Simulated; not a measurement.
# Isobutene (C4H8): single points with varied inputs

Aim: run isobutene (C4H8) under a spread of inputs, and see what each costs and gives.

Method: the settings change from run to run; program: unnamed code, Gaussian basis.

## (1) The relaxed structure

The geometry comes from an earlier relaxation with PBE0-D4 in a triple-zeta def2 set; it is a stationary point, not always the lowest conformer.

SMILES `C=C(C)C`, 12 atoms, charge 0, spin multiplicity 1.

Atoms are counted from 1 here; the program's logs count them from 0.

Bond lengths: C1–C2 1.329 Å, C1–H5 1.085 Å, C1–H6 1.085 Å, C2–C3 1.496 Å, C2–C4 1.496 Å, C3–H7 1.095 Å, C3–H8 1.091 Å, C3–H9 1.095 Å, C4–H10 1.095 Å, C4–H11 1.091 Å, C4–H12 1.095 Å. Angles: C2–C1–H5 121.4°, C2–C1–H6 121.4°, H5–C1–H6 117.1°, C1–C2–C3 122.2°, C1–C2–C4 122.2°, C3–C2–C4 115.7°, C2–C3–H7 110.8°, C2–C3–H8 111.9°, C2–C3–H9 110.8°, H7–C3–H8 108.4°, H7–C3–H9 106.5°, H8–C3–H9 108.4°, C2–C4–H10 110.8°, C2–C4–H11 111.8°, C2–C4–H12 110.8°, H10–C4–H11 108.4°, H10–C4–H12 106.5°, H11–C4–H12 108.4°.

Geometry (Å):

```
C    -0.5751    1.4113   -0.2511
C    -0.0801    0.1970   -0.0350
C     0.0540   -0.3753    1.3404
C     0.3787   -0.6862   -1.1516
H    -0.6668    1.8147   -1.2536
H    -0.9048    2.0416    0.5676
H    -0.5128   -1.3082    1.4301
H    -0.3004    0.3174    2.1046
H     1.0983   -0.6242    1.5572
H    -0.1835   -1.6261   -1.1592
H     0.2596   -0.2063   -2.1236
H     1.4328   -0.9556   -1.0259
```

## (2) RPBE/cc-pVTZ-DK

This run has atoms shaken by 0.15 Å.

File in.yaml:

```yaml
crystal:
  periodic: [false, false, false]
  atoms:
    - {symbol: C, position_ang: [-0.584741, 1.863690, -0.064633]}
    - {symbol: C, position_ang: [-0.097001, 0.146000, 0.028333]}
    - {symbol: C, position_ang: [0.005217, -0.291538, 1.308512]}
    - {symbol: C, position_ang: [0.258384, -0.674470, -1.061510]}
    - {symbol: H, position_ang: [-0.676083, 1.819190, -1.188298]}
    - {symbol: H, position_ang: [-1.077217, 1.896772, 0.513870]}
    - {symbol: H, position_ang: [-0.348547, -1.477816, 1.608198]}
    - {symbol: H, position_ang: [-0.180117, 0.424479, 2.120905]}
    - {symbol: H, position_ang: [1.333455, -0.549449, 1.585890]}
    - {symbol: H, position_ang: [-0.292633, -1.707569, -1.113087]}
    - {symbol: H, position_ang: [0.035826, -0.027348, -2.152601]}
    - {symbol: H, position_ang: [1.573988, -1.223369, -0.939304]}
basis:
  gaussian: {orbitals: cc-pVTZ-DK}
hamiltonian: {xc: {name: RPBE}}
```

On the command line:

```console
> dft run in.yaml --threads 2 --pin off --events-out ev --progress --plain --max-ram 32768MiB --backend cpu
```

Log:

```text
Functional definition: RPBE
  name "RPBE"
  cite "Hammer, Hansen & Nørskov, Phys. Rev. B 59, 7413 (1999) doi:10.1103/PhysRevB.59.7413"
  cite "Perdew, Burke & Ernzerhof, Phys. Rev. Lett. 77, 3865 (1996) doi:10.1103/PhysRevLett.77.3865"
  parameter kappa = 0.804
  parameter beta = 0.06672455060314922
  exchange = rpbe_x(kappa = kappa, mu = beta*pi^2/3)
  correlation = pbe_c(beta = beta)
1140 factors; their error is unknown
mean field evaluation 1: about -4252.4495 eV, gradient 8.6e1 eV
mean field evaluation 2: about -4195.5386 eV, gradient 1.4e2 eV
mean field evaluation 4: about -4259.1740 eV, gradient 6.0e1 eV
mean field evaluation 8: about -4272.0834 eV, gradient 1.7e0 eV
mean field evaluation 16: about -4272.0622 eV, gradient 8.1e-3 eV
mean field -4272.06221264 eV, -156.9953906068 hartree, gradient 2.9e-5 eV, S^2 0.000000; 0 other end points of the search recorded, 0 dependent functions left out
reference -4272.06225557 eV, -156.9953921844 hartree; 16, 16 occupied and 216, 216 virtual orbitals, 1140 factors
Total energy: -4272.06225557 eV, -156.9953921844 hartree
Relativity: scalar
```

Wall time 3.8 s (2 threads, shared host).

## (3) wB97M-V/def2-TZVPD

Set apart from the defaults: charge +1, multiplicity 2, finite nuclei, the search for lower states set to off.

File in.yaml:

```yaml
crystal:
  periodic: [false, false, false]
  atoms:
    - {symbol: C, position_ang: [-0.575114, 1.411342, -0.251052]}
    - {symbol: C, position_ang: [-0.080085, 0.196963, -0.034982]}
    - {symbol: C, position_ang: [0.053977, -0.375310, 1.340418]}
    - {symbol: C, position_ang: [0.378722, -0.686194, -1.151557]}
    - {symbol: H, position_ang: [-0.666807, 1.814659, -1.253615]}
    - {symbol: H, position_ang: [-0.904812, 2.041637, 0.567627]}
    - {symbol: H, position_ang: [-0.512766, -1.308241, 1.430062]}
    - {symbol: H, position_ang: [-0.300392, 0.317367, 2.104597]}
    - {symbol: H, position_ang: [1.098335, -0.624165, 1.557215]}
    - {symbol: H, position_ang: [-0.183499, -1.626141, -1.159238]}
    - {symbol: H, position_ang: [0.259615, -0.206273, -2.123572]}
    - {symbol: H, position_ang: [1.432845, -0.955635, -1.025912]}
basis:
  gaussian: {orbitals: def2-TZVPD, nuclear_model: gaussian}
total_charge: 1
magnetization: {spin_polarized: true, initial_magnetization: 1}
hamiltonian: {xc: {name: wB97M-V}}
scf: {lower_state_search: off}
output: {forces: true}
```

The command is unchanged.

Log:

```text
Functional definition: wB97M-V
  name "wB97M-V"
  cite "Mardirossian & Head-Gordon, J. Chem. Phys. 144, 214110 (2016) doi:10.1063/1.4952647"
  cite "Becke, J. Chem. Phys. 107, 8554 (1997) doi:10.1063/1.475007"
  cite "Vydrov & Van Voorhis, J. Chem. Phys. 133, 244103 (2010) doi:10.1063/1.3521275"
  # Of w^i u^j: cxij and so on, Table III.
  parameter omega = 0.3/bohr
  parameter cx = 0.15
  parameter cx01 = 1.007
  parameter cx10 = 0.259
  parameter css00 = 0.443
  parameter css04 = -1.437
  parameter css10 = -4.535
  parameter css20 = -3.390
  parameter css43 = 4.278
  parameter cos00 = 1.000
  parameter cos10 = 1.358
  parameter cos20 = 2.924
  parameter cos21 = -8.812
  parameter cos60 = -1.390
  parameter cos61 = 9.142
  parameter b = 6.0
  parameter c = 0.01
  gx(w, u) = 1 - cx + cx01*u + cx10*w
  gss(w, u) = css00 + css04*u^4 + css10*w + css20*w^2 + css43*w^4*u^3
  gos(w, u) = cos00 + cos10*w + (cos20 + cos21*u)*w^2 + (cos60 + cos61*u)*w^6
  exchange = spin_sum(e_x_unif_sr(omega)*gx(b97_w, b97_u_x)) + cx*exact_x_sr(omega) + exact_x_lr(omega)
  correlation = spin_sum(e_c_pw_mod_same_spin*gss(b97_w, b97_u_same))
      + integral(e_c_pw_mod_opposite_spin*gos(b97_w_opposite, b97_u_opposite)) + vv10(b, c)
these checks for a lower state are left out or cut short: stability, starts, cluster_reference, orbital_swaps, neighbouring_geometries, increment
1104 factors; their error is unknown
474 factors; integrals over basis functions are off by at most 2.9e-6 eV
mean field evaluation 1: about -4260.3563 eV, gradient 4.1e1 eV
mean field evaluation 2: about -4264.5983 eV, gradient 2.7e1 eV
mean field evaluation 4: about -4267.9655 eV, gradient 1.3e0 eV
mean field evaluation 8: about -4267.9900 eV, gradient 4.8e-2 eV
mean field evaluation 16: about -4267.9490 eV, gradient 6.0e-3 eV
mean field -4267.94902572 eV, -156.8442337756 hartree, gradient 5.4e-6 eV, S^2 0.752285; 0 other end points of the search recorded, 0 dependent functions left out
the calculation of the forces begins
reference -4267.94907630 eV, -156.8442356342 hartree; 16, 15 occupied and 204, 205 virtual orbitals, 1104 factors
Total energy: -4267.94907630 eV, -156.8442356342 hartree
Atom 0 at    -0.575114     1.411342    -0.251052 Å, force    -1.671142     4.099670    -0.728845 eV/Å
Atom 1 at    -0.080085     0.196963    -0.034982 Å, force     2.248893    -5.525678     0.982637 eV/Å
Atom 2 at     0.053977    -0.375310     1.340418 Å, force    -0.375392     0.898787    -0.106270 eV/Å
Atom 3 at     0.378722    -0.686194    -1.151557 Å, force    -0.344023     0.893330    -0.210996 eV/Å
Atom 4 at    -0.666807     1.814659    -1.253615 Å, force    -0.000069    -0.001949     0.010564 eV/Å
Atom 5 at    -0.904812     2.041637     0.567627 Å, force     0.002714    -0.004225    -0.009535 eV/Å
Atom 6 at    -0.512766    -1.308241     1.430062 Å, force     0.073708    -0.067934    -0.164424 eV/Å
Atom 7 at    -0.300392     0.317367     2.104597 Å, force     0.033362    -0.069315    -0.035772 eV/Å
Atom 8 at     1.098335    -0.624165     1.557215 Å, force     0.021597    -0.089363    -0.167072 eV/Å
Atom 9 at    -0.183499    -1.626141    -1.159238 Å, force     0.022768    -0.025703     0.187828 eV/Å
Atom 10 at     0.259615    -0.206273    -2.123572 Å, force     0.016848    -0.059824     0.057536 eV/Å
Atom 11 at     1.432845    -0.955635    -1.025912 Å, force    -0.029264    -0.047796     0.184348 eV/Å
Dipole moment:    -0.087580     0.214026    -0.038113 e Å
Checks for a lower state left out: stability, starts, cluster_reference, orbital_swaps, neighbouring_geometries, increment
```

Run time: 20 s. Hardware: 2 threads, shared host; peak memory 0.69 GiB.

Largest force 6.046 eV/Å, ⟨S²⟩ 0.752.

## (4) r2SCAN/x2c-TZVPPall

This run has charge +1, multiplicity 2, the search for lower states set to off.

in.yaml: that of step 3 with these lines changed.

```diff
@@ -16,7 +16,6 @@
 basis:
-  gaussian: {orbitals: def2-TZVPD, nuclear_model: gaussian}
+  gaussian: {orbitals: x2c-TZVPPall}
 total_charge: 1
 magnetization: {spin_polarized: true, initial_magnetization: 1}
-hamiltonian: {xc: {name: wB97M-V}}
+hamiltonian: {xc: {name: r2SCAN}}
 scf: {lower_state_search: off}
-output: {forces: true}
```

Same command.

Log, shortened:

```text
Functional definition: r2SCAN
  name "r2SCAN"
  cite "Furness, Kaplan, Ning, Perdew & Sun, J. Phys. Chem. Lett. 11, 8208 (2020) doi:10.1021/acs.jpclett.0c02405"
  cite "Furness, Kaplan, Ning, Perdew & Sun, J. Phys. Chem. Lett. 11, 9248 (2020) doi:10.1021/acs.jpclett.0c03077"
  parent r2scan
[...]
1192 factors; their error is unknown
[...]
mean field -4269.59802369 eV, -156.9048333333 hartree, gradient 8.1e-7 eV, S^2 0.754035; 0 other end points of the search recorded, 0 dependent functions left out
reference -4269.59803735 eV, -156.9048338350 hartree; 16, 15 occupied and 220, 221 virtual orbitals, 1192 factors
Total energy: -4269.59803735 eV, -156.9048338350 hartree
Relativity: scalar
Checks for a lower state left out: stability, starts, cluster_reference, orbital_swaps, neighbouring_geometries, increment
```

It took 11 s on 2 threads, shared host.

⟨S²⟩ 0.754.

## (5) PBE0-DH/def2-TZVPP

Set apart from the defaults: density fitting with def2-universal-jkfit.

in.yaml: that of step 4 with these lines changed.

```diff
@@ -16,6 +16,3 @@
 basis:
-  gaussian: {orbitals: x2c-TZVPPall}
-total_charge: 1
-magnetization: {spin_polarized: true, initial_magnetization: 1}
-hamiltonian: {xc: {name: r2SCAN}}
-scf: {lower_state_search: off}
+  gaussian: {orbitals: def2-TZVPP, fitting: {mean_field: def2-universal-jkfit}}
+hamiltonian: {xc: {name: PBE0-DH}}
```

Same command.

Log, shortened:

```text
Functional definition: PBE0-DH
  name "PBE0-DH"
  cite "Brémond & Adamo, J. Chem. Phys. 135, 024106 (2011) doi:10.1063/1.3604569"
  cite "Perdew, Burke & Ernzerhof, Phys. Rev. Lett. 77, 3865 (1996) doi:10.1103/PhysRevLett.77.3865"
[...]
444 factors; integrals over basis functions are off by at most 9.5e-1 eV
[...]
mean field -4271.87105847 eV, -156.9883658204 hartree, gradient 4.0e-6 eV, S^2 0.000000; 0 other end points of the search recorded, 0 dependent functions left out
4 core orbitals not correlated: weight in the atoms' cores, before any rotation towards them, 1.000 or more for the frozen orbitals, at most 0.000 for the correlated occupied ones
reference -4271.87107883 eV, -156.9883665687 hartree; 12, 12 occupied and 220, 220 virtual orbitals, 444 factors
second order -22.72452818 eV of doubles, -0.00000000 eV of singles
Total energy: -4274.71164485 eV, -157.0927554446 hartree
```

It took 7.5 s on 2 threads, shared host.

## (6) PBE0/cc-pVTZ

Options: high accuracy.

in.yaml: that of step 5 with these lines changed.

```diff
@@ -16,3 +16,5 @@
 basis:
-  gaussian: {orbitals: def2-TZVPP, fitting: {mean_field: def2-universal-jkfit}}
-hamiltonian: {xc: {name: PBE0-DH}}
+  gaussian: {orbitals: cc-pVTZ}
+hamiltonian: {xc: {name: PBE0}}
+accuracy: high
+output: {forces: true}
```

The command is unchanged.

Log, shortened:

```text
Functional definition: PBE0
  name "PBE0"
  cite "Adamo & Barone, J. Chem. Phys. 110, 6158 (1999) doi:10.1063/1.478522"
  cite "Perdew, Burke & Ernzerhof, Phys. Rev. Lett. 77, 3865 (1996) doi:10.1103/PhysRevLett.77.3865"
  parent pbe
[...]
4232 factors; integrals over basis functions are off by at most 9.0e-9 eV
[...]
mean field -4274.32624142 eV, -157.0785921297 hartree, gradient 8.6e-8 eV, S^2 0.000000; 0 other end points of the search recorded, 0 dependent functions left out
[...]
reference -4274.32624424 eV, -157.0785922335 hartree; 16, 16 occupied and 216, 216 virtual orbitals, 4232 factors
Total energy: -4274.32624424 eV, -157.0785922335 hartree
Atom 0 at    -0.575114     1.411342    -0.251052 Å, force    -0.001501     0.005146    -0.000296 eV/Å
Atom 1 at    -0.080085     0.196963    -0.034982 Å, force    -0.012176     0.028447    -0.005199 eV/Å
Atom 2 at     0.053977    -0.375310     1.340418 Å, force     0.001106    -0.008334     0.031517 eV/Å
Atom 3 at     0.378722    -0.686194    -1.151557 Å, force     0.008258    -0.015310    -0.027428 eV/Å
Atom 4 at    -0.666807     1.814659    -1.253615 Å, force     0.001686    -0.005893     0.016849 eV/Å
Atom 5 at    -0.904812     2.041637     0.567627 Å, force     0.004986    -0.009885    -0.014080 eV/Å
Atom 6 at    -0.512766    -1.308241     1.430062 Å, force     0.010831     0.014138     0.002085 eV/Å
Atom 7 at    -0.300392     0.317367     2.104597 Å, force     0.006863    -0.013579    -0.012304 eV/Å
Atom 8 at     1.098335    -0.624165     1.557215 Å, force    -0.018039     0.001205     0.000208 eV/Å
Atom 9 at    -0.183499    -1.626141    -1.159238 Å, force     0.012721     0.012874    -0.001766 eV/Å
Atom 10 at     0.259615    -0.206273    -2.123572 Å, force     0.002433    -0.010711     0.015747 eV/Å
Atom 11 at     1.432845    -0.955635    -1.025912 Å, force    -0.017167     0.001903    -0.005332 eV/Å
Dipole moment:     0.044186    -0.108798     0.019337 e Å
```

Wall time 36 s (2 threads, shared host); peak memory 1.6 GiB.

Largest force 0.033 eV/Å, dipole 0.57 D.

[end of part 1 of 2]
